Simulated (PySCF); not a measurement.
# U-r2SCAN/STO-3G run of BN (boron nitride)

Aim: the vertical ionisation energy of BN (boron nitride) at U-r2SCAN/STO-3G, from 2 runs. Input form: a Python script.

Program for the calculation: PySCF 2.14.0.

13 further runs of the same task are left out: 4 that didn't finish, 9 set aside as unsound or not needed.

## (1) The structure to begin with

The species is BN (2 atoms), meant as a triplet with charge 0. As SMILES, `B#N`. Geometry: relaxed at GFN2-xTB.

Bond lengths: B1–N2 1.268 Å.

## (2) A single-point energy at U-r2SCAN/STO-3G

File calc.py:

```python
# boron nitride
from pyscf import gto, dft

system = gto.M(
    atom=[
    ('B', (0.000000, 0.000000, 0.000000)),
    ('N', (0.000000, 0.000000, 1.268430)),
],
    max_memory=1860,
    spin=2,
    basis='sto-3g',
    verbose=3,
    charge=0,
)

mf = dft.UKS(system, xc='r2scan')
mf.grids.level = 5
mf.conv_tol = 1e-10
mf.kernel()
if not mf.converged:
    mf = mf.newton().run(mf.mo_coeff, mf.mo_occ)

etot = mf.e_tot
print('Final energy', etot)
```

Run with:

```bash
$ OMP_NUM_THREADS=1 python calc.py
```

Standard output:

```text
WARN: HOMO -0.153480734216096 >= LUMO -0.276844609695993

converged SCF energy = -78.3194378464877  <S^2> = 2.0051157  2S+1 = 3.0034085
Final energy -78.31943784648772
```

Run time: 3.6 s. Hardware: 1 thread of Intel Xeon Platinum 8375C at 2.90GHz (Ice Lake), shared host; peak memory 0.16 GiB.

## (3) The doublet cation at the same level

File geometry.xyz:

```xyz
2
BN
B      0.000000     0.000000     0.000000
N      0.000000     0.000000     1.268430
```

File calc.py:

```python
from pyscf import gto, dft

mol = gto.M(
    atom='geometry.xyz',
    basis='sto-3g',
    spin=1,
    verbose=4,
    max_memory=1860,
    charge=1,
)

calc0 = dft.UKS(mol, xc='r2scan')
calc0.grids.level = 5
calc0.conv_tol = 1e-10
calc0.kernel()
if not calc0.converged:
    calc0 = calc0.newton().run(calc0.mo_coeff, calc0.mo_occ)

e_tot = calc0.e_tot
print('Final energy', e_tot)
```

Run with:

```bash
$ OMP_NUM_THREADS=1 python calc.py
```

Standard output:

```text
PySCF version 2.14.0

[INPUT] num. atoms = 2
[INPUT] num. electrons = 11
[INPUT] charge = 1
[INPUT] spin (= nelec alpha-beta = 2S) = 1
[INPUT] symmetry False subgroup None
[INPUT] Mole.unit = angstrom
[INPUT] Symbol           X                Y                Z      unit          X                Y                Z       unit  Magmom
[INPUT]  1 B      0.000000000000   0.000000000000   0.000000000000 AA    0.000000000000   0.000000000000   0.000000000000 Bohr   0.0
[INPUT]  2 N      0.000000000000   0.000000000000   1.268430000000 AA    0.000000000000   0.000000000000   2.396985308182 Bohr   0.0

nuclear repulsion = 14.6016748123271
number of shells = 6
number of NR pGTOs = 30
number of NR cGTOs = 10
basis = sto-3g
ecp = {}

******** <class 'pyscf.dft.uks.UKS'> ********
method = UKS
initial guess = minao
damping factor = 0
level_shift factor = 0
DIIS = <class 'pyscf.scf.diis.CDIIS'>
diis_start_cycle = 1
diis_space = 8
diis_damp = 0
SCF conv_tol = 1e-10
SCF conv_tol_grad = None
SCF max_cycles = 50
direct_scf = True
direct_scf_tol = 1e-13
number electrons alpha = 6  beta = 5
XC library pyscf.dft.libxc version 7.0.0
    S. Lehtola, C. Steigemann, M. J.T. Oliveira, and M. A.L. Marques.,  SoftwareX 7, 1–5 (2018)
XC functionals = r2scan
    J. W. Furness, A. D. Kaplan, J. Ning, J. P. Perdew, and J. Sun.,  J. Phys. Chem. Lett. 11, 8208-8215 (2020)
    J. W. Furness, A. D. Kaplan, J. Ning, J. P. Perdew, and J. Sun.,  J. Phys. Chem. Lett. 11, 9248-9248 (2020)
    J. W. Furness, A. D. Kaplan, J. Ning, J. P. Perdew, and J. Sun.,  J. Phys. Chem. Lett. 11, 8208-8215 (2020)
    J. W. Furness, A. D. Kaplan, J. Ning, J. P. Perdew, and J. Sun.,  J. Phys. Chem. Lett. 11, 9248-9248 (2020)
radial grids:
    Treutler-Ahlrichs [JCP 102, 346 (1995); DOI:10.1063/1.469408] (M4) radial grids

becke partition: Becke, JCP 88, 2547 (1988); DOI:10.1063/1.454033
pruning grids: <function nwchem_prune>
grids dens level: 5
symmetrized grids: False
atomic radii adjust function: <function treutler_atomic_radii_adjust>
small_rho_cutoff = 0
Set gradient conv threshold to 1e-05
tot grids = 85272
init E= -78.4465378103533
[... the frontier-level lines of each cycle are left out ...]


cycle= 1 E= -77.7888651935673  delta_E= 0.658  |g|= 0.394  |ddm|= 1.85
cycle= 2 E= -75.2932985550718  delta_E=  2.5  |g|= 1.64  |ddm|= 2.54
cycle= 3 E= -77.9247547702441  delta_E= -2.63  |g|= 0.0226  |ddm|= 2.23
cycle= 4 E= -77.9249146848923  delta_E= -0.00016  |g|= 0.0241  |ddm|= 0.0774
cycle= 5 E= -77.9251992960845  delta_E= -0.000285  |g|= 0.0132  |ddm|= 0.0185
cycle= 6 E= -77.9253924453573  delta_E= -0.000193  |g|= 0.0025  |ddm|= 0.04
cycle= 7 E= -77.9254327408581  delta_E= -4.03e-05  |g|= 0.00288  |ddm|= 0.0128
cycle= 8 E= -77.9252853444693  delta_E= 0.000147  |g|= 0.00278  |ddm|= 0.0804
cycle= 9 E= -77.9252909188814  delta_E= -5.57e-06  |g|= 9.65e-05  |ddm|= 0.0047
cycle= 10 E= -77.9252909242918  delta_E= -5.41e-09  |g|= 0.000127  |ddm|= 0.000939
cycle= 11 E= -77.9252909278511  delta_E= -3.56e-09  |g|= 2.01e-05  |ddm|= 0.00065
cycle= 12 E= -77.9252909281772  delta_E= -3.26e-10  |g|= 2.21e-06  |ddm|= 5.27e-05
cycle= 13 E= -77.9252909282615  delta_E= -8.43e-11  |g|= 1.51e-06  |ddm|= 3.32e-05
Extra cycle  E= -77.9252909283351  delta_E= -7.35e-11  |g|= 1.55e-06  |ddm|= 2.91e-05
converged SCF energy = -77.9252909283351  <S^2> = 0.75279994  2S+1 = 2.002798
Final energy -77.92529092833507
```

Run time: 3 s. Hardware: 1 thread of Intel Xeon Platinum 8375C at 2.90GHz (Ice Lake), shared host; peak memory 0.16 GiB.

## (4) Results

Level: U-r2SCAN/STO-3G.

| quantity | value |
| --- | --- |
| triplet BN: total energy | -78.31944 Eh |
| triplet BN: dipole moment | 1.64 D |
| triplet BN: HOMO energy (highest over α and β) | -5.02 eV |
| triplet BN: LUMO energy (lowest over α and β) | -3.57 eV |
| triplet BN: ⟨S²⟩ | 2.005 |
| doublet cation: total energy | -77.92529 Eh |
| doublet cation: HOMO energy (highest over α and β) | -16.74 eV |
| doublet cation: LUMO energy (lowest over α and β) | -15.40 eV |
| doublet cation: ⟨S²⟩ | 0.753 |
| vertical ionisation energy (to the doublet cation) | 10.725 eV |

The vertical ionisation energy comes to 10.73 eV (247 kcal/mol). In a minimal basis such a difference can be off by several eV, whatever the method.
